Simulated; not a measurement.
# BSi2H (singlet): PBE, r2SCAN, PBE0, B3LYP, wB97M-V, B2PLYP, RPA-PBE over vertical spin and charge gaps, cc-pVTZ

Aim: run BSi2H (singlet) with these functionals over vertical spin and charge gaps, and hold them against the top wave-function level at the same points.

Method: cc-pVTZ, all electrons in the functionals, frozen cores in the correlation of double hybrids and RPA; program: unnamed code, Gaussian basis.

Plan: PBE, r2SCAN, PBE0, B3LYP, wB97M-V, B2PLYP, RPA-PBE, at charge 0, singlet; charge 1, doublet.

3 further runs of the same task are left out: 3 set aside as unsound or not needed. Runs told in other sessions of the task aren't counted.

### 1 The system

The geometry is a PBE0/def2-TZVP stationary point (not a proven minimum).

4 atoms, charge 0, spin multiplicity 1.

Atoms are counted from 1 here; the program's logs count them from 0.

Bond lengths: Si1–B2 1.836 Å, B2–Si3 1.752 Å, Si3–H4 1.478 Å. Angles: Si1–B2–Si3 180.0°, B2–Si3–H4 180.0°.

No dispersion term is added; wB97M-V holds VV10 nonlocal correlation. B3LYP takes the VWN-RPA correlation.

The geometry shown and the zero of energy belong to the point charge 0, singlet. The yardstick, UCCSD(T), and other wave-function levels (R restricted, U unrestricted, valence and pair active spaces) come from earlier runs.

### 2 PBE, charge 0, singlet

in.yaml

```yaml
crystal:
  periodic: [false, false, false]
  atoms:
    - {symbol: Si, position_ang: [0.000000, 0.000000, -2.622600]}
    - {symbol: B, position_ang: [0.000000, 0.000000, -0.786100]}
    - {symbol: Si, position_ang: [0.000000, 0.000000, 0.965500]}
    - {symbol: H, position_ang: [0.000000, 0.000000, 2.443200]}
basis:
  gaussian: {orbitals: cc-pVTZ}
magnetization: {spin_polarized: true, initial_magnetization: 0}
hamiltonian: {xc: {name: PBE}}
output: {orbitals: {seedname: orbitals}}
```

Started as:

```bash
$ dft run in.yaml --threads 1 --pin off --events-out ev --progress --plain --max-ram 3968MiB --backend cpu
```

The program printed:

```text
Functional definition: PBE
  name "PBE"
  cite "Perdew, Burke & Ernzerhof, Phys. Rev. Lett. 77, 3865 (1996) doi:10.1103/PhysRevLett.77.3865"
  parent pbe
  parameter kappa = 0.804
  parameter beta = 0.06672455060314922
  exchange = pbe_x(kappa = kappa, mu = beta*pi^2/3)
  correlation = pbe_c(beta = beta)
822 factors; their error is unknown
mean field evaluation 1: about -16420.6792 eV, gradient 4.6e1 eV
mean field evaluation 2: about -16345.9799 eV, gradient 7.6e1 eV
mean field evaluation 4: about -16412.9120 eV, gradient 4.7e1 eV
mean field evaluation 8: about -16434.3997 eV, gradient 9.1e-2 eV
mean field evaluation 16: about -16434.3998 eV, gradient 1.4e-5 eV
mean field evaluation 32: about -16432.7535 eV, gradient 4.0e-2 eV
mean field -16434.39976353 eV, -603.9530516734 hartree, gradient 1.4e-5 eV, S^2 0.000000; 6 other end points of the search recorded, 0 dependent functions left out
reference -16434.39979442 eV, -603.9530528086 hartree; 17, 17 occupied and 95, 95 virtual orbitals, 822 factors
Total energy: -16434.39979442 eV, -603.9530528086 hartree
```

It took 8 s on 1 thread of AMD EPYC 7R13, shared host.

From the report: ⟨S²⟩ of the determinant 0.000 (pure singlet: 0.00).

### 3 PBE, charge 1, doublet

in.yaml, as its differences from that of step 2:

```diff
@@ -9,3 +9,4 @@
   gaussian: {orbitals: cc-pVTZ}
-magnetization: {spin_polarized: true, initial_magnetization: 0}
+total_charge: 1
+magnetization: {spin_polarized: true, initial_magnetization: 1}
 hamiltonian: {xc: {name: PBE}}
```

Started as:

```bash
$ dft run in.yaml --threads 2 --pin off --events-out ev --progress --plain --max-ram 23808MiB --backend cuda --devices 0, --max-vram 18GiB
```

The program printed (excerpt; [...] marks lines left out):

```text
Functional definition: PBE
  name "PBE"
  cite "Perdew, Burke & Ernzerhof, Phys. Rev. Lett. 77, 3865 (1996) doi:10.1103/PhysRevLett.77.3865"
  parent pbe
[...]
822 factors; their error is unknown
[...]
mean field -16426.18605305 eV, -603.6512033806 hartree, gradient 7.0e-6 eV, S^2 0.755456; 16 other end points of the search recorded, 0 dependent functions left out
reference -16426.18608672 eV, -603.6512046181 hartree; 17, 16 occupied and 95, 96 virtual orbitals, 822 factors
Total energy: -16426.18608672 eV, -603.6512046181 hartree
```

Run time: 24 s. Hardware: 1 × H100 (card shared with other runs) with 2 threads of AMD EPYC 7R13, shared host; peak host memory 0.8 GiB.

From the report: ⟨S²⟩ of the determinant 0.755 (pure doublet: 0.75).

From charge 0, singlet: +792.5 kJ/mol.

### 4 r2SCAN, charge 0, singlet

in.yaml, as its differences from that of step 3:

```diff
@@ -9,5 +9,4 @@
   gaussian: {orbitals: cc-pVTZ}
-total_charge: 1
-magnetization: {spin_polarized: true, initial_magnetization: 1}
-hamiltonian: {xc: {name: PBE}}
-output: {orbitals: {seedname: orbitals}}
+magnetization: {spin_polarized: true, initial_magnetization: 0}
+hamiltonian: {xc: {name: r2SCAN}}
+output: {forces: true}
```

Started as:

```bash
$ dft run in.yaml --threads 1 --pin off --events-out ev --progress --plain --max-ram 3968MiB --backend cpu
```

The program printed (excerpt; [...] marks lines left out):

```text
Functional definition: r2SCAN
  name "r2SCAN"
  cite "Furness, Kaplan, Ning, Perdew & Sun, J. Phys. Chem. Lett. 11, 8208 (2020) doi:10.1021/acs.jpclett.0c02405"
  cite "Furness, Kaplan, Ning, Perdew & Sun, J. Phys. Chem. Lett. 11, 9248 (2020) doi:10.1021/acs.jpclett.0c03077"
  parent r2scan
[...]
822 factors; their error is unknown
[...]
mean field -16441.35619574 eV, -604.2086958420 hartree, gradient 2.2e-5 eV, S^2 0.293256; 6 other end points of the search recorded, 0 dependent functions left out
[...]
reference -16441.35620760 eV, -604.2086962778 hartree; 17, 17 occupied and 95, 95 virtual orbitals, 822 factors
Total energy: -16441.35620760 eV, -604.2086962778 hartree
Atom 0 at     0.000000     0.000000    -2.622600 Å, force     0.000000    -0.000000    -0.314546 eV/Å
Atom 1 at     0.000000     0.000000    -0.786100 Å, force     0.000000     0.000000    -0.397618 eV/Å
Atom 2 at     0.000000     0.000000     0.965500 Å, force    -0.000000    -0.000000     0.684866 eV/Å
Atom 3 at     0.000000     0.000000     2.443200 Å, force     0.000000     0.000000     0.027298 eV/Å
Dipole moment:     0.000000     0.000000     0.437571 e Å
```

Wall time 19 s (1 thread of AMD EPYC 7R13, shared host); peak memory 0.28 GiB.

From the report: ⟨S²⟩ of the determinant 0.293 (pure singlet: 0.00).

### 5 r2SCAN, charge 1, doublet

in.yaml, as its differences from that of step 4:

```diff
@@ -9,4 +9,4 @@
   gaussian: {orbitals: cc-pVTZ}
-magnetization: {spin_polarized: true, initial_magnetization: 0}
+total_charge: 1
+magnetization: {spin_polarized: true, initial_magnetization: 1}
 hamiltonian: {xc: {name: r2SCAN}}
-output: {forces: true}
```

Started as:

```bash
$ dft run in.yaml --threads 2 --pin off --events-out ev --progress --plain --max-ram 23808MiB --backend cuda --devices 0, --max-vram 18GiB
```

The program printed (excerpt; [...] marks lines left out):

```text
Functional definition: r2SCAN
  name "r2SCAN"
  cite "Furness, Kaplan, Ning, Perdew & Sun, J. Phys. Chem. Lett. 11, 8208 (2020) doi:10.1021/acs.jpclett.0c02405"
  cite "Furness, Kaplan, Ning, Perdew & Sun, J. Phys. Chem. Lett. 11, 9248 (2020) doi:10.1021/acs.jpclett.0c03077"
  parent r2scan
[...]
822 factors; their error is unknown
[...]
mean field -16433.18727525 eV, -603.9084935512 hartree, gradient 6.6e-6 eV, S^2 0.775956; 15 other end points of the search recorded, 0 dependent functions left out
reference -16433.18728776 eV, -603.9084940108 hartree; 17, 16 occupied and 95, 96 virtual orbitals, 822 factors
Total energy: -16433.18728776 eV, -603.9084940108 hartree
```

Run time: 23 s. Hardware: 1 × H100 (card shared with other runs) with 2 threads of AMD EPYC 7R13, shared host; peak host memory 0.82 GiB.

From the report: ⟨S²⟩ of the determinant 0.776 (pure doublet: 0.75).

From charge 0, singlet: +788.2 kJ/mol.

### 6 PBE0, charge 0, singlet

in.yaml, as its differences from that of step 5:

```diff
@@ -9,4 +9,4 @@
   gaussian: {orbitals: cc-pVTZ}
-total_charge: 1
-magnetization: {spin_polarized: true, initial_magnetization: 1}
-hamiltonian: {xc: {name: r2SCAN}}
+magnetization: {spin_polarized: true, initial_magnetization: 0}
+hamiltonian: {xc: {name: PBE0}}
+output: {forces: true, orbitals: {seedname: orbitals}}
```

Started as:

```bash
$ dft run in.yaml --threads 1 --pin off --events-out ev --progress --plain --max-ram 3968MiB --backend cpu
```

The program printed (excerpt; [...] marks lines left out):

```text
Functional definition: PBE0
  name "PBE0"
  cite "Adamo & Barone, J. Chem. Phys. 110, 6158 (1999) doi:10.1063/1.478522"
  cite "Perdew, Burke & Ernzerhof, Phys. Rev. Lett. 77, 3865 (1996) doi:10.1103/PhysRevLett.77.3865"
  parent pbe
[...]
840 factors; their error is unknown
[...]
mean field -16435.57068236 eV, -603.9960821469 hartree, gradient 2.4e-5 eV, S^2 0.325111; 5 other end points of the search recorded, 0 dependent functions left out
[...]
reference -16435.57070618 eV, -603.9960830222 hartree; 17, 17 occupied and 95, 95 virtual orbitals, 840 factors
Total energy: -16435.57070618 eV, -603.9960830222 hartree
Atom 0 at     0.000000     0.000000    -2.622600 Å, force     0.000000     0.000000    -0.217236 eV/Å
Atom 1 at     0.000000     0.000000    -0.786100 Å, force     0.000000    -0.000000    -0.248413 eV/Å
Atom 2 at     0.000000     0.000000     0.965500 Å, force    -0.000000     0.000000     0.471330 eV/Å
Atom 3 at     0.000000     0.000000     2.443200 Å, force     0.000000    -0.000000    -0.005681 eV/Å
Dipole moment:     0.000000     0.000000     0.408361 e Å
```

Run time: 11 s. Hardware: 1 thread of AMD EPYC 7R13, shared host; peak memory 0.32 GiB.

From the report: ⟨S²⟩ of the determinant 0.325 (pure singlet: 0.00).

### 7 PBE0, charge 1, doublet

in.yaml, as its differences from that of step 6:

```diff
@@ -9,4 +9,5 @@
   gaussian: {orbitals: cc-pVTZ}
-magnetization: {spin_polarized: true, initial_magnetization: 0}
+total_charge: 1
+magnetization: {spin_polarized: true, initial_magnetization: 1}
 hamiltonian: {xc: {name: PBE0}}
-output: {forces: true, orbitals: {seedname: orbitals}}
+output: {orbitals: {seedname: orbitals}}
```

Started as:

```bash
$ dft run in.yaml --threads 2 --pin off --events-out ev --progress --plain --max-ram 23808MiB --backend cuda --devices 0, --max-vram 18GiB
```

The program printed (excerpt; [...] marks lines left out):

```text
Functional definition: PBE0
  name "PBE0"
  cite "Adamo & Barone, J. Chem. Phys. 110, 6158 (1999) doi:10.1063/1.478522"
  cite "Perdew, Burke & Ernzerhof, Phys. Rev. Lett. 77, 3865 (1996) doi:10.1103/PhysRevLett.77.3865"
  parent pbe
[...]
840 factors; their error is unknown
[...]
mean field -16427.51028632 eV, -603.6998680558 hartree, gradient 5.2e-6 eV, S^2 0.762917; 6 other end points of the search recorded, 0 dependent functions left out
reference -16427.51031145 eV, -603.6998689795 hartree; 17, 16 occupied and 95, 96 virtual orbitals, 840 factors
Total energy: -16427.51031145 eV, -603.6998689795 hartree
```

It took 15 s on 1 × H100 (card shared with other runs) with 2 threads of AMD EPYC 7R13, shared host; peak host memory 0.81 GiB.

From the report: ⟨S²⟩ of the determinant 0.763 (pure doublet: 0.75).

From charge 0, singlet: +777.7 kJ/mol.

### 8 B3LYP, charge 0, singlet

in.yaml, as its differences from that of step 7:

```diff
@@ -9,5 +9,3 @@
   gaussian: {orbitals: cc-pVTZ}
-total_charge: 1
-magnetization: {spin_polarized: true, initial_magnetization: 1}
-hamiltonian: {xc: {name: PBE0}}
-output: {orbitals: {seedname: orbitals}}
+magnetization: {spin_polarized: true, initial_magnetization: 0}
+hamiltonian: {xc: {name: B3LYP}}
```

Started as:

```bash
$ dft run in.yaml --threads 1 --pin off --events-out ev --progress --plain --max-ram 3968MiB --backend cpu
```

The program printed (excerpt; [...] marks lines left out):

```text
Functional definition: B3LYP
  name "B3LYP"
  cite "Stephens, Devlin, Chabalowski & Frisch, J. Phys. Chem. 98, 11623 (1994) doi:10.1021/j100096a001"
  cite "Becke, Phys. Rev. A 38, 3098 (1988) doi:10.1103/PhysRevA.38.3098"
  cite "Lee, Yang & Parr, Phys. Rev. B 37, 785 (1988) doi:10.1103/PhysRevB.37.785"
  cite "Vosko, Wilk & Nusair, Can. J. Phys. 58, 1200 (1980) doi:10.1139/p80-159"
[...]
840 factors; their error is unknown
[...]
mean field -16444.47909143 eV, -604.3234601419 hartree, gradient 6.6e-6 eV, S^2 0.000000; 2 other end points of the search recorded, 0 dependent functions left out
reference -16444.47930884 eV, -604.3234681313 hartree; 17, 17 occupied and 95, 95 virtual orbitals, 840 factors
Total energy: -16444.47930884 eV, -604.3234681313 hartree
```

Run time: 8 s. Hardware: 1 thread of AMD EPYC 7R13, shared host; peak memory 0.33 GiB.

From the report: ⟨S²⟩ of the determinant 0.000 (pure singlet: 0.00).

### 9 B3LYP, charge 1, doublet

in.yaml, as its differences from that of step 8:

```diff
@@ -9,3 +9,4 @@
   gaussian: {orbitals: cc-pVTZ}
-magnetization: {spin_polarized: true, initial_magnetization: 0}
+total_charge: 1
+magnetization: {spin_polarized: true, initial_magnetization: 1}
 hamiltonian: {xc: {name: B3LYP}}
```

Started as:

```bash
$ dft run in.yaml --threads 2 --pin off --events-out ev --progress --plain --max-ram 23808MiB --backend cuda --devices 0, --max-vram 18GiB
```

The program printed (excerpt; [...] marks lines left out):

```text
Functional definition: B3LYP
  name "B3LYP"
  cite "Stephens, Devlin, Chabalowski & Frisch, J. Phys. Chem. 98, 11623 (1994) doi:10.1021/j100096a001"
  cite "Becke, Phys. Rev. A 38, 3098 (1988) doi:10.1103/PhysRevA.38.3098"
  cite "Lee, Yang & Parr, Phys. Rev. B 37, 785 (1988) doi:10.1103/PhysRevB.37.785"
  cite "Vosko, Wilk & Nusair, Can. J. Phys. 58, 1200 (1980) doi:10.1139/p80-159"
[...]
840 factors; their error is unknown
[...]
mean field -16436.42285887 eV, -604.0273990560 hartree, gradient 1.2e-5 eV, S^2 0.753829; 9 other end points of the search recorded, 0 dependent functions left out
reference -16436.42307574 eV, -604.0274070259 hartree; 17, 16 occupied and 95, 96 virtual orbitals, 840 factors
Total energy: -16436.42307574 eV, -604.0274070259 hartree
```

Run time: 13 s. Hardware: 1 × H100 (card shared with other runs) with 2 threads of AMD EPYC 7R13, shared host; peak host memory 0.81 GiB.

From the report: ⟨S²⟩ of the determinant 0.754 (pure doublet: 0.75).

From charge 0, singlet: +777.3 kJ/mol.

### 10 wB97M-V, charge 0, singlet

in.yaml, as its differences from that of step 9:

```diff
@@ -9,4 +9,4 @@
   gaussian: {orbitals: cc-pVTZ}
-total_charge: 1
-magnetization: {spin_polarized: true, initial_magnetization: 1}
-hamiltonian: {xc: {name: B3LYP}}
+magnetization: {spin_polarized: true, initial_magnetization: 0}
+hamiltonian: {xc: {name: wB97M-V}}
+output: {forces: true, orbitals: {seedname: orbitals}}
```

Started as:

```bash
$ dft run in.yaml --threads 1 --pin off --events-out ev --progress --plain --max-ram 3968MiB --backend cpu
```

The program printed (excerpt; [...] marks lines left out):

```text
Functional definition: wB97M-V
  name "wB97M-V"
  cite "Mardirossian & Head-Gordon, J. Chem. Phys. 144, 214110 (2016) doi:10.1063/1.4952647"
  cite "Becke, J. Chem. Phys. 107, 8554 (1997) doi:10.1063/1.475007"
  cite "Vydrov & Van Voorhis, J. Chem. Phys. 133, 244103 (2010) doi:10.1063/1.3521275"
  # Of w^i u^j: cxij and so on, Table III.
[...]
  gx(w, u) = 1 - cx + cx01*u + cx10*w
  gss(w, u) = css00 + css04*u^4 + css10*w + css20*w^2 + css43*w^4*u^3
  gos(w, u) = cos00 + cos10*w + (cos20 + cos21*u)*w^2 + (cos60 + cos61*u)*w^6
[...]
      + integral(e_c_pw_mod_opposite_spin*gos(b97_w_opposite, b97_u_opposite)) + vv10(b, c)
840 factors; their error is unknown
164 factors; integrals over basis functions are off by at most 1.3e-4 eV
[...]
mean field -16441.66202523 eV, -604.2199348682 hartree, gradient 6.5e-6 eV, S^2 0.254804; 4 other end points of the search recorded, 0 dependent functions left out
[...]
reference -16441.66206147 eV, -604.2199362003 hartree; 17, 17 occupied and 95, 95 virtual orbitals, 840 factors
Total energy: -16441.66206147 eV, -604.2199362003 hartree
Atom 0 at     0.000000     0.000000    -2.622600 Å, force     0.000000    -0.000000     0.159160 eV/Å
Atom 1 at     0.000000     0.000000    -0.786100 Å, force     0.000000     0.000000     0.062496 eV/Å
Atom 2 at     0.000000     0.000000     0.965500 Å, force     0.000000    -0.000000    -0.028970 eV/Å
Atom 3 at     0.000000     0.000000     2.443200 Å, force     0.000000    -0.000000    -0.192686 eV/Å
Dipole moment:     0.000000     0.000000     0.328911 e Å
```

Run time: 35 s. Hardware: 1 thread of AMD EPYC 7R13, shared host; peak memory 0.45 GiB.

From the report: ⟨S²⟩ of the determinant 0.255 (pure singlet: 0.00).

### 11 wB97M-V, charge 1, doublet

in.yaml, as its differences from that of step 10:

```diff
@@ -9,4 +9,5 @@
   gaussian: {orbitals: cc-pVTZ}
-magnetization: {spin_polarized: true, initial_magnetization: 0}
+total_charge: 1
+magnetization: {spin_polarized: true, initial_magnetization: 1}
 hamiltonian: {xc: {name: wB97M-V}}
-output: {forces: true, orbitals: {seedname: orbitals}}
+output: {orbitals: {seedname: orbitals}}
```

Started as:

```bash
$ dft run in.yaml --threads 2 --pin off --events-out ev --progress --plain --max-ram 23808MiB --backend cuda --devices 0, --max-vram 18GiB
```

The program printed (excerpt; [...] marks lines left out):

```text
Functional definition: wB97M-V
  name "wB97M-V"
  cite "Mardirossian & Head-Gordon, J. Chem. Phys. 144, 214110 (2016) doi:10.1063/1.4952647"
  cite "Becke, J. Chem. Phys. 107, 8554 (1997) doi:10.1063/1.475007"
  cite "Vydrov & Van Voorhis, J. Chem. Phys. 133, 244103 (2010) doi:10.1063/1.3521275"
  # Of w^i u^j: cxij and so on, Table III.
[...]
  gx(w, u) = 1 - cx + cx01*u + cx10*w
  gss(w, u) = css00 + css04*u^4 + css10*w + css20*w^2 + css43*w^4*u^3
  gos(w, u) = cos00 + cos10*w + (cos20 + cos21*u)*w^2 + (cos60 + cos61*u)*w^6
[...]
      + integral(e_c_pw_mod_opposite_spin*gos(b97_w_opposite, b97_u_opposite)) + vv10(b, c)
840 factors; their error is unknown
164 factors; integrals over basis functions are off by at most 1.3e-4 eV
[...]
mean field -16433.83838128 eV, -603.9324212562 hartree, gradient 1.4e-5 eV, S^2 0.752488; 7 other end points of the search recorded, 0 dependent functions left out
reference -16433.83841981 eV, -603.9324226724 hartree; 17, 16 occupied and 95, 96 virtual orbitals, 840 factors
Total energy: -16433.83841981 eV, -603.9324226724 hartree
```

It took 27 s on 1 × H100 (card shared with other runs) with 2 threads of AMD EPYC 7R13, shared host; peak host memory 0.9 GiB.

From the report: ⟨S²⟩ of the determinant 0.752 (pure doublet: 0.75).

From charge 0, singlet: +754.9 kJ/mol.

### 12 B2PLYP, charge 0, singlet

in.yaml, as its differences from that of step 11:

```diff
@@ -9,5 +9,4 @@
   gaussian: {orbitals: cc-pVTZ}
-total_charge: 1
-magnetization: {spin_polarized: true, initial_magnetization: 1}
-hamiltonian: {xc: {name: wB97M-V}}
-output: {orbitals: {seedname: orbitals}}
+magnetization: {spin_polarized: true, initial_magnetization: 0}
+hamiltonian: {xc: {name: B2PLYP}}
+correlation: {electrons: outside_noble_gas}
```

Started as:

```bash
$ dft run in.yaml --threads 1 --pin off --events-out ev --progress --plain --max-ram 3968MiB --backend cpu
```

The program printed (excerpt; [...] marks lines left out):

```text
Functional definition: B2PLYP
  name "B2PLYP"
  cite "Grimme, J. Chem. Phys. 124, 034108 (2006) doi:10.1063/1.2148954"
  cite "Becke, Phys. Rev. A 38, 3098 (1988) doi:10.1103/PhysRevA.38.3098"
  cite "Lee, Yang & Parr, Phys. Rev. B 37, 785 (1988) doi:10.1103/PhysRevB.37.785"
[...]
670 factors; integrals over basis functions are off by at most 1.4e-3 eV
[...]
mean field -16433.16915448 eV, -603.9078276250 hartree, gradient 2.3e-6 eV, S^2 0.679131; 12 other end points of the search recorded, 0 dependent functions left out
11 core orbitals not correlated: weight in the atoms' cores, before any rotation towards them, 1.000 or more for the frozen orbitals, at most 0.000 for the correlated occupied ones
reference -16433.16929375 eV, -603.9078327432 hartree; 6, 6 occupied and 95, 95 virtual orbitals, 670 factors
second order -10.16299374 eV of doubles, -0.00000000 eV of singles
Total energy: -16435.91330206 eV, -604.0086731886 hartree
```

Wall time 24 s (1 thread of AMD EPYC 7R13, shared host); peak memory 0.28 GiB.

From the report: ⟨S²⟩ of the determinant 0.679 (pure singlet: 0.00). The determinant of B2PLYP (⟨S²⟩ 0.68) is far from a pure spin state, so its energy mixes those of several spin states; that is harmless only where they are near-degenerate.

### 13 B2PLYP, charge 1, doublet

in.yaml, as its differences from that of step 12:

```diff
@@ -9,3 +9,4 @@
   gaussian: {orbitals: cc-pVTZ}
-magnetization: {spin_polarized: true, initial_magnetization: 0}
+total_charge: 1
+magnetization: {spin_polarized: true, initial_magnetization: 1}
 hamiltonian: {xc: {name: B2PLYP}}
```

Started as:

```bash
$ dft run in.yaml --threads 2 --pin off --events-out ev --progress --plain --max-ram 23808MiB --backend cuda --devices 0, --max-vram 18GiB
```

The program printed (excerpt; [...] marks lines left out):

```text
Functional definition: B2PLYP
  name "B2PLYP"
  cite "Grimme, J. Chem. Phys. 124, 034108 (2006) doi:10.1063/1.2148954"
  cite "Becke, Phys. Rev. A 38, 3098 (1988) doi:10.1103/PhysRevA.38.3098"
  cite "Lee, Yang & Parr, Phys. Rev. B 37, 785 (1988) doi:10.1103/PhysRevB.37.785"
[...]
670 factors; integrals over basis functions are off by at most 1.4e-3 eV
[...]
mean field -16425.59751763 eV, -603.6295751032 hartree, gradient 3.2e-6 eV, S^2 0.869154; 10 other end points of the search recorded, 0 dependent functions left out
11 core orbitals not correlated: weight in the atoms' cores, before any rotation towards them, 1.000 or more for the frozen orbitals, at most 0.000 for the correlated occupied ones
reference -16425.59765485 eV, -603.6295801459 hartree; 6, 5 occupied and 95, 96 virtual orbitals, 670 factors
second order -8.90461782 eV of doubles, -0.00000000 eV of singles
Total energy: -16428.00190167 eV, -603.7179345866 hartree
```

Run time: 16 s. Hardware: 1 × H100 (card shared with other runs) with 2 threads of AMD EPYC 7R13, shared host; peak host memory 0.8 GiB.

From the report: ⟨S²⟩ of the determinant 0.869 (pure doublet: 0.75).

From charge 0, singlet: +763.3 kJ/mol.

[end of part 1 of 2]
